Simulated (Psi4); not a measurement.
# C4H6 (methylenecyclopropane) at CAM-B3LYP/def2-SVP

Aim: the energy change on altering one bond length of C4H6 (methylenecyclopropane) at CAM-B3LYP/def2-SVP, from 2 runs. 

The calculation is run with Psi4 1.11.

**Measured values to compare with.**

From NIST CCCBDB, for the gas: dipole moment 0.4 D.

The runs below are set against these values where they give the same quantity.

## (1) The molecule

C4H6 has 10 atoms, charge 0, and is taken as a singlet. As SMILES, `C=C1CC1`. The shape is that of a PBE0-D4/def2-TZVP optimisation.

Bond lengths: C1–C2 1.314 Å, C2–C3 1.458 Å, C2–C4 1.458 Å, C3–C4 1.528 Å, C1–H5 1.085 Å, C1–H6 1.085 Å, C3–H7 1.085 Å, C3–H8 1.085 Å, C4–H9 1.085 Å, C4–H10 1.085 Å. Some angles: C1–C2–C3 148.4°, C1–C2–C4 148.4°, C3–C2–C4 63.2°, C2–C3–C4 58.4°, C2–C4–C3 58.4°, C2–C1–H5 121.2°, C2–C1–H6 121.2°, C2–C3–H7 118.7°, C2–C3–H8 118.7°, C4–C3–H7 117.7°.

## (2) The energy at CAM-B3LYP/def2-SVP

calc.dat

```
memory 2200 mb

molecule mol {
  0 1
  C     -1.246550     0.749310    -0.827290
  C     -0.267200     0.160900    -0.177320
  C      0.559730    -1.024530     0.014480
  C      0.756050     0.233700     0.858730
  H     -1.784520     0.237140    -1.617880
  H     -1.546990     1.765000    -0.593050
  H      0.122140    -1.892780     0.496620
  H      1.316520    -1.257730    -0.727620
  H      1.642590     0.831980     0.674530
  H      0.448240     0.197000     1.898790
  symmetry c1
  no_reorient
  no_com
}

set basis def2-SVP
set puream true
set e_convergence 1e-09
set d_convergence 1e-08
set scf_type pk
set dft_radial_points 99
set dft_spherical_points 590

energy("cam-b3lyp")
```

The run is started by

```console
$ psi4 -i calc.dat -o calc.out -n 1
```

calc.out:

```text
[...]
  Running in c1 symmetry.
[...]
  Nuclear repulsion =  109.841328026257159
[...]
  Multiplicity = 1
[...]
  Nalpha       = 15
  Nbeta        = 15
[...]
    Number of basis functions: 86
[...]
   @RKS iter   1:  -155.53820235308768   -2.05419e-01   6.99927e-03 ADIIS/DIIS
[...]
   @RKS iter  11:  -155.75085872725194   -7.38964e-13   1.64898e-09 DIIS
[...]
    Orbital Energies [Eh]
    ---------------------
    Doubly Occupied:
       1A    -10.269537     2A    -10.265395     3A    -10.265329
       4A    -10.253007     5A     -0.944639     6A     -0.789882
       7A     -0.678792     8A     -0.601647     9A     -0.550023
      10A     -0.534998    11A     -0.500359    12A     -0.434830
      13A     -0.374705    14A     -0.354952    15A     -0.319613
[...]
  @RKS Final Energy:  -155.75085872725194
   => Energetics <=
    Nuclear Repulsion Energy =            109.8413280262571590
    One-Electron Energy =                -425.2522826957318784
    Two-Electron Energy =                 176.7942351050118077
    DFT Exchange-Correlation Energy =     -17.1341391627890012
    Empirical Dispersion Energy =           0.0000000000000000
    VV10 Nonlocal Energy =                  0.0000000000000000
    Total Energy =                       -155.7508587272519378
[...]
 Multipole Moments:
 ------------------------------------------------------------------------------------
     Multipole            Electronic (a.u.)      Nuclear  (a.u.)        Total (a.u.)
 ------------------------------------------------------------------------------------
 L = 1.  Multiply by 2.5417464519 to convert [e a0] to [Debye]
 Dipole X            :          1.9830221           -1.8705265            0.1124956
 Dipole Y            :         -1.1956303            1.1279586           -0.0676717
 Dipole Z            :          1.3163005           -1.2415690            0.0747315
 Magnitude           :                                                    0.1510613
[...]
```

Wall time 31 s (1 thread of Intel Xeon at 2.60GHz (Ice Lake), shared host); peak memory 1 GiB.

## (3) The distorted shape: energy and gradient at CAM-B3LYP/def2-SVP

calc.dat

```
memory 2200 mb

molecule molecule1 {
  0 1
  C
  C 1 r2
  C 2 r3 1 a3
  C 2 r4 1 a4 3 d4
  H 1 r5 2 a5 4 d5
  H 1 r6 5 a6 2 d6
  H 3 r7 2 a7 1 d7
  H 3 r8 7 a8 2 d8
  H 4 r9 2 a9 1 d9
  H 4 r10 9 a10 2 d10

  r2 = 1.314463
  r3 = 1.458028
  a3 = 148.38186
  r4 = 1.457992
  a4 = 148.42113
  d4 = -179.97703
  r5 = 1.084787
  a5 = 121.23259
  d5 = -179.99495
  r6 = 1.084785
  a6 = 117.52188
  d6 = -179.99236
  r7 = 1.4108
  a7 = 118.69945
  d7 = -73.3782
  r8 = 1.085277
  a8 = 114.39596
  d8 = -148.15507
  r9 = 1.085275
  a9 = 118.69993
  d9 = -73.4053
  r10 = 1.085274
  a10 = 114.39247
  d10 = -148.15121
  units angstrom
  symmetry c1
}

set {
  basis def2-SVP
  puream true
  e_convergence 1e-09
  d_convergence 1e-08
  scf_type pk
  dft_radial_points 99
  dft_spherical_points 590
}

e, wfn = gradient("cam-b3lyp", return_wfn=True)
oeprop(wfn, "MAYER_INDICES", "QUADRUPOLE", "WIBERG_LOWDIN_INDICES", title="CAM-B3LYP")
```

The run is started by

```console
$ psi4 -n 1 calc.dat calc.out
```

calc.out (excerpt; [...] marks lines left out):

```text
[...]
  Running in c1 symmetry.
[...]
  Nuclear repulsion =  108.714683600712178
[...]
  Multiplicity = 1
[...]
  Nalpha       = 15
  Nbeta        = 15
[...]
    Number of basis functions: 86
[...]
   @RKS iter   1:  -155.48311616589748   -2.75008e-01   7.15790e-03 DIIS/ADIIS
[...]
   @RKS iter  12:  -155.71443097308412   -1.67688e-12   2.93617e-09 DIIS
[...]
    Orbital Energies [Eh]
    ---------------------
    Doubly Occupied:
       1A    -10.290313     2A    -10.272045     3A    -10.268025
       4A    -10.255739     5A     -0.945078     6A     -0.791559
       7A     -0.668491     8A     -0.596026     9A     -0.542412
      10A     -0.528091    11A     -0.500782    12A     -0.413833
      13A     -0.375587    14A     -0.354776    15A     -0.319508
[...]
  @RKS Final Energy:  -155.71443097308412
   => Energetics <=
    Nuclear Repulsion Energy =            108.7146836007121777
    One-Electron Energy =                -423.0029440312304132
    Two-Electron Energy =                 175.6379442207583281
    DFT Exchange-Correlation Energy =     -17.0641147633242340
    Empirical Dispersion Energy =           0.0000000000000000
    VV10 Nonlocal Energy =                  0.0000000000000000
    Total Energy =                       -155.7144309730841201
[...]
  -Total Gradient:
     Atom            X                  Y                   Z
    ------   -----------------  -----------------  -----------------
       1       -0.000314819478     0.000056471812     0.002489312218
       2        0.003015848788     0.004165728568    -0.002995040841
       3        0.075228574231     0.032880990678    -0.020953796796
       4        0.002391206700     0.005045217231    -0.001899563055
       5        0.000499466438     0.005218013189     0.002985678196
       6       -0.000458415129    -0.005222702432     0.003041234937
       7       -0.077901890970    -0.041657644134     0.025168002922
       8       -0.001898557526     0.006535270080    -0.003677941934
       9       -0.005775226315    -0.003256171055    -0.002680989544
      10        0.005213738377    -0.003765179751    -0.001476752538
[...]
 Multipole Moments:
[...]
```

Wall time 41 s (1 thread of Intel Xeon at 2.60GHz (Ice Lake), shared host); peak memory 0.99 GiB.

## (4) Summary of results

At CAM-B3LYP/def2-SVP:

| quantity | value |
| --- | --- |
| first shape: total energy | -155.75086 Eh |
| first shape: dipole moment | 0.38 D |
| first shape: HOMO energy | -8.70 eV |
| first shape: LUMO energy | 1.54 eV |
| first shape: HOMO–LUMO gap | 10.24 eV |
| distorted shape: total energy | -155.71443 Eh |
| distorted shape: dipole moment | 0.32 D |
| distorted shape: HOMO energy | -8.69 eV |
| distorted shape: LUMO energy | 1.04 eV |
| distorted shape: HOMO–LUMO gap | 9.73 eV |
| distorted shape: largest force on an atom | 4.723 eV/Å |
| energy change with the C3–H7 bond stretched from 1.085 to 1.411 Å | 0.991 eV |

What this shows: With the C3–H7 bond stretched from 1.085 to 1.411 Å the energy rises by 0.99 eV (22.9 kcal/mol). The first shape isn't relaxed at this level, so the change isn't measured from a minimum. The measured dipole moment is 0.40 D (NIST CCCBDB); the computed value is 0.02 D (4 %) too low.
